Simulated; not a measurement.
A high bulk conductivity rests on phonons with long mean free paths, and thin layers cut exactly those.

The yardstick is GaAs. Boundaries 200 nm apart add a scattering rate |v|/L to each mode. Flux 2 GW/m² across the layer.

Levels of theory: bulk κ: r²SCAN, phonon Boltzmann equation with three-phonon and isotope scattering, 300 K, full solution, mean over directions; bulk κ by relaxation time, film κ, the median mean free path: r²SCAN, phonon Boltzmann equation with three-phonon and isotope scattering, 300 K, relaxation-time approximation.

Runs started from generated or typed cells of the structure named: Si; ZnS; CdSe; BAs; Ge; GaSb; GaAs; PbSe; GaP; PbS; InP; ZnSe. Of the phases: the Γ and L minima of Ge lie closer than these levels can tell, and the real crystal has its minimum at L. Spin–orbit coupling is left out unless named.

Definitions used: share kept = film value/bulk value, both by relaxation time; drop = flux × thickness/κ; relative value = κ_film/κ_film,ref.

```csv
crystal,bulk κ (W/(m·K)),"bulk κ, relaxation time (W/(m·K))",κ at 200 nm (W/(m·K)),median mean free path (nm),measured κ near 300 K (W/(m·K)),share kept (%),temperature drop (K),film κ (relative)
Si (diamond type),150,150,65,220,–,43,6.2,2.7
ZnS (zinc blende),42,41,17,330,27,41,24,0.71
CdSe (zinc blende),14,13,5.6,290,–,43,71,0.23
BAs (zinc blende),3100,1800,210,1900,–,12,1.9,8.8
Ge (diamond type),57,54,27,160,58,50,15,1.13
GaSb (zinc blende),41,40,17,380,–,43,24,0.71
"GaAs (zinc blende), reference",48,45,24,150,–,53,17,1.00
CaO (rock salt),29,27,20,29,–,74,20,0.83
PbSe (rock salt),1.1,0.83,0.82,1.6,–,99,490,0.034
GaP (zinc blende),130,130,35,1100,–,27,11,0.95
PbS (rock salt),1.8,1.5,1.4,1.6,–,93,290,0.058
InP (zinc blende),98,95,27,660,–,28,15,1.13
NaI (rock salt),2.2,2.1,1.6,26,1.80,76,250,0.067
ZnSe (zinc blende),22,21,13,110,19,62,31,0.54
```

**Question.** Check the column «film κ (relative)» against the rules: one row is wrong. Find and correct it.

**Answer.** The row of GaP shows 0.95. From its own inputs, relative film κ: 35/24 = 1.46. The other rows agree with the rules.

With the correction: Ranking by relative film κ, highest first: BAs (8.8 ± 1.6), Si (2.7 ± 0.49), GaP (1.46 ± 0.26), Ge (1.13 ± 0.20) ≈ InP (1.13 ± 0.20) ≈ GaAs (1.00 ± 0.18) ≈ CaO (0.83 ± 0.15) ≈ ZnS (0.71 ± 0.13) ≈ GaSb (0.71 ± 0.13), ZnSe (0.54 ± 0.098), CdSe (0.23 ± 0.042), NaI (0.067 ± 0.012) ≈ PbS (0.058 ± 0.010), PbSe (0.034 ± 0.0062). The ± follows from allowances picked for this note (film κ 15 %, 10 % for the model), carried to first order and added in quadrature, each row's own inputs moving alone; ≈ joins neighbours closer than their two ± added in quadrature. At the edge of that rule, so that a last digit could turn the call: GaP and Ge; GaSb and ZnSe. On this figure 3 of 13 candidates do clearly better than the reference.

Bulk κ, computed minus measured: ZnS +56 %, Ge −2 %, NaI +22 %, ZnSe +16 %.

Four-phonon, defect and interface scattering are left out, and supercells and meshes follow a common rule, not a convergence test for each crystal. The rows are a sample and no shortlist: familiar crystals first, some related and some not, whatever their agreement with measurement; tables with many equal figures were not kept. As a rule kept out of such tables: 4f compounds, open-shell compounds run without a Hubbard term, cells found unstable in the tests at hand, cells close to a higher symmetry, and runs set to a pressure or over 12 % in volume from the crystal's fullest run. A dash marks a value that is not given here.

A measured value of the kinds listed is shown where the reference table holds a checked lead value of that kind for the structure, not marked there as doubtful, approximate or recalled, whatever its agreement with ours; values from the Materials Project, the COD, web pages and sources after 2024 are not used, and direct gaps only where our runs find the gap direct. Sources of the measured entries: ZnS κ (lattice; room temperature; 300 K), NaI κ (lattice; room temperature; 300 K), ZnSe κ (lattice; room temperature; 300 K), as given in Toher et al. 2017, arXiv:1611.05714. Ge κ (lattice; room temperature; 300 K), as given in arXiv:1611.05481. Differences from them hold thermal and zero-point effects unless the basis says static lattice.
